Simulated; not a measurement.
In plane-wave PAW PBE, Ag in the fcc (Cu type) structure (Fm-3m) relaxes to a = 4.148 Å. Ag has 12 nearest neighbours from 2.93 Å (cuboctahedral).

Electronic character: metallic (no gap).

Measured, for comparison: a (Å) 4.062 [static lattice; 0 K; as given in Daniel Mejia-Rodriguez, S. B. Trickey, Physical review. B. (2018), arXiv:1807.09216] against 4.148. The calculation is for a static lattice.

Symmetry was held in the PBE relaxation. No spin polarisation was allowed. Scalar-relativistic: spin–orbit coupling is off unless named, which matters more the heavier the elements.

Potentials: the later of the program's two PAW sets.
